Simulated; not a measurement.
# HSCl (triplet): correlated methods under varied settings at distance Cl1–H2 along a hydrogen transfer = 1.714 Å

What do other methods and options give for HSCl (triplet) at this geometry, and how long do they take?

Computed with an electronic-structure code, Gaussian basis. Level: the settings change from run to run.

10 further runs of the same task are left out: 1 for a mislabelled method, 9 that didn't finish.

## (1) What is computed

The geometry derives from fragments relaxed apart (PBE0/def2-TZVP) and kept rigid, so it is no stationary point. A hydrogen atom is moved between rigid fragments.

3 atoms, charge 0, spin multiplicity 3.

Atoms are counted from 1 here; the program's logs count them from 0.

No contacts short enough for the rule that draws bonds.

## (2) MP2 on ROHF/cc-pVDZ

File in.yaml:

```yaml
crystal:
  periodic: [false, false, false]
  atoms:
    - {symbol: Cl, position_ang: [0.000000, 0.000000, -1.711333]}
    - {symbol: H, position_ang: [0.000000, 0.000000, 0.002667]}
    - {symbol: S, position_ang: [0.000000, 0.000000, 1.708667]}
basis:
  gaussian: {orbitals: cc-pVDZ, fitting: {mean_field: def2-universal-jkfit}}
magnetization: {spin_polarized: false, initial_magnetization: 2}
correlation: {method: mp2, electrons: all}
```

Run with:

```console
$ dft run in.yaml --threads 1 --pin off --events-out ev --progress --plain --max-ram 2393MiB
```

Output:

```text
Functional definition: HF
  name "HF"
  cite "Fock, Z. Phys. 61, 126 (1930) doi:10.1007/BF01340294"
  parent pbe
  exchange = exact_x
  correlation = 0
274 factors; integrals over basis functions are off by at most 2.3e-1 eV
mean field evaluation 1: about -23332.8383 eV, gradient 1.9e1 eV
mean field evaluation 2: about -23306.7810 eV, gradient 6.6e1 eV
mean field evaluation 4: about -23334.1293 eV, gradient 9.4e0 eV
mean field evaluation 8: about -23334.5564 eV, gradient 2.2e-1 eV
mean field evaluation 16: about -23334.0464 eV, gradient 7.5e-5 eV
mean field evaluation 32: about -23334.0441 eV, gradient 5.1e-1 eV
mean field evaluation 64: about -23334.5526 eV, gradient 3.8e-1 eV
mean field evaluation 96: about -23334.0464 eV, gradient 6.7e-3 eV
mean field -23334.55673675 eV, -857.5291433450 hartree, gradient 1.2e-6 eV, S^2 2.000000; 14 other end points of the search recorded, 0 dependent functions left out
mean field evaluation 128: about -23327.2594 eV, gradient 6.4e0 eV
mean field evaluation 160: about -23333.6183 eV, gradient 5.7e-1 eV
reference -23334.55673675 eV, -857.5291433450 hartree; 18, 16 occupied and 23, 25 virtual orbitals, 274 factors
second order -6.94455545 eV of doubles, -0.09479728 eV of singles
Total energy: -23341.59608948 eV, -857.7878347864 hartree
```

It took 5.5 s on 1 thread of Intel Xeon Platinum 8375C at 2.90GHz, shared host.

## (3) CCSDTQ on ROHF/STO-3G

Changes to in.yaml since step 2:

```diff
@@ -7,4 +7,4 @@
 basis:
-  gaussian: {orbitals: cc-pVDZ, fitting: {mean_field: def2-universal-jkfit}}
+  gaussian: {orbitals: STO-3G, fitting: {mean_field: def2-universal-jkfit}}
 magnetization: {spin_polarized: false, initial_magnetization: 2}
-correlation: {method: mp2, electrons: all}
+correlation: {method: ccsdtq, electrons: outside_noble_gas}
```

Same command.

Output:

```text
Functional definition: HF
  name "HF"
  cite "Fock, Z. Phys. 61, 126 (1930) doi:10.1007/BF01340294"
  parent pbe
  exchange = exact_x
  correlation = 0
274 factors; integrals over basis functions are off by at most 9.1e-3 eV
mean field evaluation 1: about -23080.5623 eV, gradient 1.2e1 eV
mean field evaluation 2: about -23052.7533 eV, gradient 4.4e1 eV
mean field evaluation 4: about -23081.2328 eV, gradient 9.3e0 eV
mean field evaluation 8: about -23081.9693 eV, gradient 1.2e-1 eV
mean field evaluation 16: about -23081.8854 eV, gradient 3.2e0 eV
mean field evaluation 32: about -23081.1374 eV, gradient 2.7e-7 eV
mean field evaluation 64: about -23075.3508 eV, gradient 1.0e0 eV
mean field evaluation 96: about -23079.4705 eV, gradient 1.9e-2 eV
mean field evaluation 128: about -23079.4198 eV, gradient 7.1e-1 eV
mean field evaluation 160: about -23075.3510 eV, gradient 1.1e-1 eV
mean field evaluation 192: about -23079.4705 eV, gradient 1.1e-3 eV
mean field -23081.96938682 eV, -848.2467294449 hartree, gradient 6.6e-7 eV, S^2 2.000000; 10 other end points of the search recorded, 0 dependent functions left out
mean field evaluation 224: about -23082.0186 eV, gradient 4.8e-1 eV
determinant -23081.96938682 eV, -848.2467294449 hartree, with singles and doubles -23082.69678358 eV, -848.2734607829 hartree
determinant -23081.13738629 eV, -848.2161539892 hartree, with singles and doubles -23082.34718913 eV, -848.2606134236 hartree
determinant -23079.48117102 eV, -848.1552892007 hartree, with singles and doubles -23080.48598209 eV, -848.1922153264 hartree
determinant -23079.47047017 eV, -848.1548959518 hartree, with singles and doubles -23080.48844655 eV, -848.1923058936 hartree
determinant -23081.96938682 eV, -848.2467294449 hartree, with singles and doubles -23082.69678406 eV, -848.2734608005 hartree
determinant -23081.13738629 eV, -848.2161539892 hartree, with singles and doubles -23082.34658974 eV, -848.2605913966 hartree
10 core orbitals not correlated: weight in the atoms' cores, before any rotation towards them, 1.000 or more for the frozen orbitals, at most 0.000 for the correlated occupied ones
reference -23081.96938682 eV, -848.2467294449 hartree; 8, 6 occupied and 1, 3 virtual orbitals, 274 factors
second order -0.48211717 eV of doubles, -0.02673649 eV of singles
cycle   1  -0.63676743 eV  change   -1.3e-1 eV  update   4.0e-2
cycle   2  -0.72090880 eV  change   -8.4e-2 eV  update   1.8e-2
cycle   3  -0.72485774 eV  change   -3.9e-3 eV  update   5.2e-3
cycle   4  -0.72608814 eV  change   -1.2e-3 eV  update   3.1e-3
cycle   5  -0.72718388 eV  change   -1.1e-3 eV  update   2.1e-3
cycle   6  -0.72813462 eV  change   -9.5e-4 eV  update   1.4e-3
cycle   7  -0.72840064 eV  change   -2.7e-4 eV  update   9.9e-4
cycle   8  -0.72833449 eV  change    6.6e-5 eV  update   5.8e-4
cycle   9  -0.72845940 eV  change   -1.2e-4 eV  update   3.6e-4
cycle  10  -0.72842583 eV  change    3.4e-5 eV  update   1.6e-4
cycle  11  -0.72839311 eV  change    3.3e-5 eV  update   1.1e-4
cycle  12  -0.72839823 eV  change   -5.1e-6 eV  update   1.6e-4
cycle  13  -0.72839918 eV  change   -9.5e-7 eV  update   2.5e-4
cycle  14  -0.72840394 eV  change   -4.8e-6 eV  update   2.4e-4
cycle  15  -0.72840401 eV  change   -7.7e-8 eV  update   5.0e-6
cycle  16  -0.72840414 eV  change   -1.2e-7 eV  update   8.7e-6
cycle  17  -0.72840403 eV  change    1.1e-7 eV  update   4.9e-6
cycle  18  -0.72840405 eV  change   -2.4e-8 eV  update   2.4e-6
cycle  19  -0.72840407 eV  change   -1.9e-8 eV  update   1.6e-6
Total energy: -23082.69779089 eV, -848.2734978007 hartree
```

It took 14 s on 1 thread of Intel Xeon Platinum 8375C at 2.90GHz, shared host.

From the report: correlation -0.7284 eV; T1 0.013; largest double amplitude 0.09.

## (4) BCCD on UHF/cc-pVDZ

File in.yaml:

```yaml
crystal:
  periodic: [false, false, false]
  atoms:
    - {symbol: Cl, position_ang: [0.000000, 0.000000, -1.711333]}
    - {symbol: H, position_ang: [0.000000, 0.000000, 0.002667]}
    - {symbol: S, position_ang: [0.000000, 0.000000, 1.708667]}
basis:
  gaussian: {orbitals: cc-pVDZ, point_charges: [{charge: -1.00, position_ang: [2.992, -0.202, -0.433]}]}
magnetization: {spin_polarized: true, initial_magnetization: 2}
hamiltonian: {pseudopotentials: {relativity: scalar}}
correlation: {method: bccd, electrons: outside_noble_gas}
accuracy: high
output: {forces: true}
```

Same command.

Output:

```text
Functional definition: HF
  name "HF"
  cite "Fock, Z. Phys. 61, 126 (1930) doi:10.1007/BF01340294"
  parent pbe
  exchange = exact_x
  correlation = 0
786 factors; integrals over basis functions are off by at most 3.5e-9 eV
mean field evaluation 1: about -23392.9930 eV, gradient 1.4e1 eV
mean field evaluation 2: about -23393.0038 eV, gradient 1.4e1 eV
mean field evaluation 4: about -23394.6554 eV, gradient 1.5e0 eV
mean field evaluation 8: about -23394.7088 eV, gradient 1.4e-1 eV
mean field evaluation 16: about -23394.7101 eV, gradient 2.2e-8 eV
mean field evaluation 32: about -23394.2327 eV, gradient 4.6e0 eV
mean field evaluation 64: about -23394.7064 eV, gradient 1.7e-4 eV
mean field evaluation 96: about -23394.5458 eV, gradient 6.9e-3 eV
mean field evaluation 128: about -23390.0644 eV, gradient 2.0e1 eV
mean field evaluation 160: about -23394.0138 eV, gradient 2.2e-1 eV
mean field evaluation 192: about -23393.9308 eV, gradient 2.0e0 eV
mean field evaluation 224: about -23393.9841 eV, gradient 1.9e-1 eV
mean field evaluation 256: about -23394.7064 eV, gradient 4.2e-4 eV
mean field evaluation 288: about -23394.5455 eV, gradient 2.9e-2 eV
mean field evaluation 320: about -23389.9786 eV, gradient 7.9e0 eV
mean field evaluation 352: about -23394.7064 eV, gradient 2.0e-3 eV
mean field evaluation 384: about -23394.5458 eV, gradient 2.7e-3 eV
mean field evaluation 416: about -23394.1652 eV, gradient 2.1e-1 eV
mean field evaluation 448: about -23394.1755 eV, gradient 2.2e-1 eV
mean field evaluation 480: about -23393.9253 eV, gradient 7.0e-4 eV
mean field -23394.71009669 eV, -859.7397385494 hartree, gradient 4.8e-8 eV, S^2 2.017035; 15 other end points of the search recorded, 0 dependent functions left out
determinant -23394.71009669 eV, -859.7397385494 hartree, with singles and doubles -23402.13849973 eV, -860.0127273258 hartree
determinant -23394.70642156 eV, -859.7396034909 hartree, with singles and doubles -23402.18391486 eV, -860.0143963012 hartree
determinant -23394.54577144 eV, -859.7336997078 hartree, with singles and doubles -23402.04122972 eV, -860.0091527191 hartree
determinant -23394.11860803 eV, -859.7180017420 hartree, with singles and doubles -23401.50878731 eV, -859.9895858212 hartree
determinant -23393.92532312 eV, -859.7108986524 hartree, with singles and doubles -23401.28460058 eV, -859.9813471109 hartree
determinant -23393.72227740 eV, -859.7034368601 hartree, with singles and doubles -23401.07097397 eV, -859.9734964778 hartree
determinant -23394.71009669 eV, -859.7397385494 hartree, with singles and doubles -23402.14741143 eV, -860.0130548248 hartree
determinant -23394.70642156 eV, -859.7396034909 hartree, with singles and doubles -23402.18477834 eV, -860.0144280333 hartree
determinant -23394.54577144 eV, -859.7336997078 hartree, with singles and doubles -23402.07208677 eV, -860.0102866945 hartree
10 core orbitals not correlated: weight in the atoms' cores, before any rotation towards them, 1.000 or more for the frozen orbitals, at most 0.000 for the correlated occupied ones
reference -23394.70642156 eV, -859.7396034909 hartree; 8, 6 occupied and 23, 25 virtual orbitals, 786 factors
second order -6.37863366 eV of doubles, -0.00000000 eV of singles
cycle   1  -7.47220698 eV  change    6.1e-3 eV  update   8.3e-3
cycle   2  -7.47032446 eV  change    1.9e-3 eV  update   3.4e-3
cycle   3  -7.46869119 eV  change    1.6e-3 eV  update   1.9e-3
cycle   4  -7.46901690 eV  change   -3.3e-4 eV  update   8.9e-4
cycle   5  -7.46963922 eV  change   -6.2e-4 eV  update   4.9e-4
cycle   6  -7.46980072 eV  change   -1.6e-4 eV  update   2.7e-4
cycle   7  -7.46978900 eV  change    1.2e-5 eV  update   1.3e-4
cycle   8  -7.46972571 eV  change    6.3e-5 eV  update   5.9e-5
cycle   9  -7.46969077 eV  change    3.5e-5 eV  update   2.4e-5
cycle  10  -7.46967899 eV  change    1.2e-5 eV  update   1.2e-5
cycle  11  -7.46967541 eV  change    3.6e-6 eV  update   9.3e-6
cycle  12  -7.46967514 eV  change    2.7e-7 eV  update   8.1e-6
cycle  13  -7.46967712 eV  change   -2.0e-6 eV  update   6.0e-6
cycle  14  -7.46967758 eV  change   -4.6e-7 eV  update   3.1e-6
cycle  15  -7.46967763 eV  change   -5.4e-8 eV  update   1.1e-6
cycle  16  -7.46967756 eV  change    7.0e-8 eV  update   4.9e-7
cycle  17  -7.46967743 eV  change    1.4e-7 eV  update   2.3e-7
cycle  18  -7.46967741 eV  change    1.9e-8 eV  update   1.1e-7
cycle  19  -7.46967744 eV  change   -3.1e-8 eV  update   5.0e-8
cycle  20  -7.46967741 eV  change    2.8e-8 eV  update   3.4e-8
cycle  21  -7.46967730 eV  change    1.1e-7 eV  update   8.5e-8
cycle  22  -7.46967730 eV  change   -2.4e-9 eV  update   3.2e-8
cycle  23  -7.46967732 eV  change   -1.3e-8 eV  update   1.4e-8
cycle  24  -7.46967733 eV  change   -8.9e-9 eV  update   6.6e-9
cycle  25  -7.46967733 eV  change   -3.8e-9 eV  update   3.0e-9
cycle  26  -7.46967733 eV  change  -8.9e-10 eV  update   1.5e-9
the calculation of the forces begins
Total energy: -23402.17609889 eV, -860.0141090697 hartree
Relativity: scalar
Atom 0 at     0.000000     0.000000    -1.711333 Å, force    -0.209780     0.014163     2.087029 eV/Å
Atom 1 at     0.000000     0.000000     0.002667 Å, force     0.294681    -0.019895    -0.978426 eV/Å
Atom 2 at     0.000000     0.000000     1.708667 Å, force     0.100133    -0.006760    -1.312816 eV/Å
Dipole moment:     0.144759    -0.009773     0.202509 e Å
```

Wall time 21 s (1 thread of Intel Xeon Platinum 8375C at 2.90GHz, shared host).

From the report: ⟨S²⟩ of the determinant 2.120 (pure triplet: 2.00); correlation -7.4697 eV; largest double amplitude 0.10.

## (5) MP2 on UHF/def2-mTZVP

File in.yaml:

```yaml
crystal:
  periodic: [false, false, false]
  atoms:
    - {symbol: Cl, position_ang: [0.000000, 0.000000, -1.711333]}
    - {symbol: H, position_ang: [0.000000, 0.000000, 0.002667]}
    - {symbol: S, position_ang: [0.000000, 0.000000, 1.708667]}
basis:
  gaussian: {orbitals: def2-mTZVP}
magnetization: {spin_polarized: true, initial_magnetization: 2}
correlation: {method: mp2, electrons: all}
```

Launched as before.

Output:

```text
Functional definition: HF
  name "HF"
  cite "Fock, Z. Phys. 61, 126 (1930) doi:10.1007/BF01340294"
  parent pbe
  exchange = exact_x
  correlation = 0
414 factors; integrals over basis functions are off by at most 4.8e-4 eV
mean field evaluation 1: about -23332.9237 eV, gradient 1.4e1 eV
mean field evaluation 2: about -23332.9248 eV, gradient 1.4e1 eV
mean field evaluation 4: about -23334.6743 eV, gradient 1.5e0 eV
mean field evaluation 8: about -23334.7254 eV, gradient 1.0e-2 eV
mean field evaluation 16: about -23333.5993 eV, gradient 8.2e-2 eV
mean field evaluation 32: about -23334.5513 eV, gradient 1.8e0 eV
mean field evaluation 64: about -23334.5871 eV, gradient 6.4e-1 eV
mean field evaluation 96: about -23333.6305 eV, gradient 1.2e-2 eV
mean field -23334.72542735 eV, -857.5353426100 hartree, gradient 2.8e-6 eV, S^2 2.018813; 12 other end points of the search recorded, 0 dependent functions left out
reference -23334.72542735 eV, -857.5353426100 hartree; 18, 16 occupied and 29, 31 virtual orbitals, 414 factors
second order -8.06550633 eV of doubles, -0.00000000 eV of singles
Total energy: -23342.79093367 eV, -857.8317445005 hartree
```

Wall time 2.2 s (1 thread of Intel Xeon Platinum 8375C at 2.90GHz, shared host).

From the report: ⟨S²⟩ of the determinant 2.019 (pure triplet: 2.00).

## (6) CCSD(T) on UHF/cc-pVDZ

Changes to in.yaml since step 5:

```diff
@@ -7,4 +7,5 @@
 basis:
-  gaussian: {orbitals: def2-mTZVP}
+  gaussian: {orbitals: cc-pVDZ}
 magnetization: {spin_polarized: true, initial_magnetization: 2}
-correlation: {method: mp2, electrons: all}
+correlation: {method: ccsd_t, electrons: outside_noble_gas}
+accuracy: high
```

Same command.

Output:

```text
Functional definition: HF
  name "HF"
  cite "Fock, Z. Phys. 61, 126 (1930) doi:10.1007/BF01340294"
  parent pbe
  exchange = exact_x
  correlation = 0
786 factors; integrals over basis functions are off by at most 3.5e-9 eV
mean field evaluation 1: about -23332.9583 eV, gradient 1.4e1 eV
mean field evaluation 2: about -23332.9694 eV, gradient 1.4e1 eV
mean field evaluation 4: about -23334.6608 eV, gradient 1.4e0 eV
mean field evaluation 8: about -23334.7091 eV, gradient 1.4e-1 eV
mean field evaluation 16: about -23334.7103 eV, gradient 7.7e-7 eV
mean field evaluation 32: about -23332.0879 eV, gradient 1.4e1 eV
mean field evaluation 64: about -23333.5921 eV, gradient 9.2e-5 eV
mean field evaluation 96: about -23333.6224 eV, gradient 7.4e-1 eV
mean field evaluation 128: about -23334.6703 eV, gradient 1.6e0 eV
mean field evaluation 160: about -23333.6216 eV, gradient 3.0e-2 eV
mean field evaluation 192: about -23334.5305 eV, gradient 1.0e0 eV
mean field evaluation 224: about -23334.5273 eV, gradient 1.0e0 eV
mean field evaluation 256: about -23333.6217 eV, gradient 8.3e-5 eV
mean field evaluation 288: about -23327.2410 eV, gradient 5.6e0 eV
mean field evaluation 320: about -23328.4117 eV, gradient 4.4e-1 eV
mean field evaluation 352: about -23334.5574 eV, gradient 9.7e-4 eV
mean field evaluation 384: about -23333.5921 eV, gradient 3.0e-4 eV
mean field evaluation 416: about -23333.5917 eV, gradient 1.2e0 eV
mean field evaluation 448: about -23331.2814 eV, gradient 4.6e-1 eV
mean field evaluation 480: about -23334.7103 eV, gradient 2.1e-3 eV
mean field evaluation 512: about -23334.5574 eV, gradient 4.9e-4 eV
mean field evaluation 544: about -23333.6217 eV, gradient 1.8e-2 eV
mean field evaluation 576: about -23331.2869 eV, gradient 1.2e-2 eV
mean field evaluation 608: about -23333.0105 eV, gradient 7.6e0 eV
mean field evaluation 640: about -23334.5574 eV, gradient 6.3e-3 eV
mean field evaluation 672: about -23333.6217 eV, gradient 8.8e-4 eV
mean field evaluation 704: about -23329.5589 eV, gradient 6.1e0 eV
mean field evaluation 736: about -23331.2829 eV, gradient 3.0e-1 eV
mean field -23334.71033244 eV, -857.5347878824 hartree, gradient 3.5e-8 eV, S^2 2.018158; 18 other end points of the search recorded, 0 dependent functions left out
determinant -23334.71033244 eV, -857.5347878824 hartree, with singles and doubles -23342.14186858 eV, -857.8078917982 hartree
determinant -23334.55736303 eV, -857.5291663602 hartree, with singles and doubles -23342.04482626 eV, -857.8043255588 hartree
determinant -23333.62169070 eV, -857.4947810363 hartree, with singles and doubles -23340.99311850 eV, -857.7656760116 hartree
determinant -23333.59207413 eV, -857.4936926475 hartree, with singles and doubles -23340.95295444 eV, -857.7642000096 hartree
determinant -23331.28693704 eV, -857.4089804220 hartree, with singles and doubles -23338.55954231 eV, -857.6762437360 hartree
determinant -23328.43036951 eV, -857.3040035013 hartree, with singles and doubles -23335.23290859 eV, -857.5539922016 hartree
determinant -23334.71033244 eV, -857.5347878824 hartree, with singles and doubles -23342.14438363 eV, -857.8079842246 hartree
determinant -23334.55736303 eV, -857.5291663602 hartree, with singles and doubles -23342.04555911 eV, -857.8043524905 hartree
10 core orbitals not correlated: weight in the atoms' cores, before any rotation towards them, 1.000 or more for the frozen orbitals, at most 0.000 for the correlated occupied ones
reference -23334.71033244 eV, -857.5347878824 hartree; 8, 6 occupied and 23, 25 virtual orbitals, 786 factors
second order -6.53459718 eV of doubles, -0.00000000 eV of singles
cycle   1  -7.43405299 eV  change   -1.8e-6 eV  update   2.0e-6
cycle   2  -7.43405356 eV  change   -5.7e-7 eV  update   9.7e-7
cycle   3  -7.43405392 eV  change   -3.5e-7 eV  update   5.9e-7
cycle   4  -7.43405358 eV  change    3.4e-7 eV  update   2.2e-7
cycle   5  -7.43405343 eV  change    1.5e-7 eV  update   1.5e-7
cycle   6  -7.43405349 eV  change   -6.4e-8 eV  update   9.7e-8
cycle   7  -7.43405353 eV  change   -3.6e-8 eV  update   6.6e-8
cycle   8  -7.43405356 eV  change   -3.0e-8 eV  update   4.6e-8
cycle   9  -7.43405357 eV  change   -1.4e-8 eV  update   3.4e-8
cycle  10  -7.43405358 eV  change   -9.2e-9 eV  update   2.3e-8
cycle  11  -7.43405342 eV  change    1.6e-7 eV  update   8.1e-8
cycle  12  -7.43405341 eV  change    7.4e-9 eV  update   2.5e-8
cycle  13  -7.43405342 eV  change   -3.4e-9 eV  update   9.7e-9
cycle  14  -7.43405342 eV  change   7.2e-10 eV  update   3.6e-9
cycle  15  -7.43405342 eV  change   3.3e-10 eV  update   2.5e-9
cycle  16  -7.43405342 eV  change   5.2e-10 eV  update   1.7e-9
perturbative correction -0.15152688 eV, -0.0055685101 hartree
Total energy: -23342.29591274 eV, -857.8135528166 hartree
```

It took 11 s on 1 thread of Intel Xeon Platinum 8375C at 2.90GHz, shared host.

From the report: ⟨S²⟩ of the determinant 2.018 (pure triplet: 2.00); correlation -7.5856 eV; T1 0.017; largest double amplitude 0.08.

## (7) CASSCF(4,5)/cc-pVDZ

Changes to in.yaml since step 6:

```diff
@@ -8,4 +8,5 @@
   gaussian: {orbitals: cc-pVDZ}
-magnetization: {spin_polarized: true, initial_magnetization: 2}
-correlation: {method: ccsd_t, electrons: outside_noble_gas}
+magnetization: {spin_polarized: false, initial_magnetization: 2}
+correlation: {active_space: {window: {electrons: 4, orbitals: 5}}}
 accuracy: high
+output: {forces: true}
```

Same command.

Output:

```text
Functional definition: HF
  name "HF"
  cite "Fock, Z. Phys. 61, 126 (1930) doi:10.1007/BF01340294"
  parent pbe
  exchange = exact_x
  correlation = 0
786 factors; integrals over basis functions are off by at most 3.5e-9 eV
mean field evaluation 1: about -23332.8313 eV, gradient 1.9e1 eV
mean field evaluation 2: about -23332.8401 eV, gradient 1.9e1 eV
mean field evaluation 4: about -23333.7480 eV, gradient 1.3e1 eV
mean field evaluation 8: about -23334.5462 eV, gradient 8.8e-1 eV
mean field evaluation 16: about -23334.5571 eV, gradient 1.8e-5 eV
mean field evaluation 32: about -23334.0470 eV, gradient 1.1e-2 eV
mean field evaluation 64: about -23333.3687 eV, gradient 9.1e-9 eV
mean field evaluation 96: about -23333.8106 eV, gradient 4.6e0 eV
mean field evaluation 128: about -23334.0470 eV, gradient 2.0e-4 eV
mean field evaluation 160: about -23334.0470 eV, gradient 9.4e-5 eV
mean field evaluation 192: about -23333.2610 eV, gradient 1.2e1 eV
mean field evaluation 224: about -23334.4141 eV, gradient 4.4e0 eV
mean field -23334.55712035 eV, -857.5291574419 hartree, gradient 1.9e-8 eV, S^2 2.000000; 16 other end points of the search recorded, 0 dependent functions left out
reference -23334.55712035 eV, -857.5291574419 hartree; 18, 16 occupied and 23, 25 virtual orbitals, 786 factors
state -23335.10378537 eV, -857.5492470110 hartree
1 active orbitals were swapped for others, from the solution at -23335.09676201 eV, -857.5489889072 hartree to that at -23335.10378537 eV, -857.5492470110 hartree; typed "places" are swapped only where nearly empty or full, and so, without "given_window_search", are "orbital_numbers", "shells" and a window whose orbitals a file names under [Active]
the calculation of the forces begins
Total energy: -23335.10378537 eV, -857.5492470110 hartree
Atom 0 at     0.000000     0.000000    -1.711333 Å, force     0.000000    -0.000000     1.661528 eV/Å
Atom 1 at     0.000000     0.000000     0.002667 Å, force     0.000000    -0.000000    -0.957895 eV/Å
Atom 2 at     0.000000     0.000000     1.708667 Å, force    -0.000000     0.000000    -0.703633 eV/Å
Dipole moment:     0.000000     0.000000     0.258305 e Å
```

It took 9.5 s on 1 thread of Intel Xeon Platinum 8375C at 2.90GHz, shared host.

From the report: 100 determinants; active occupations 1.93, 1.00, 1.00, 0.07, 0.00.

(Part 1 of 2 ends here.)
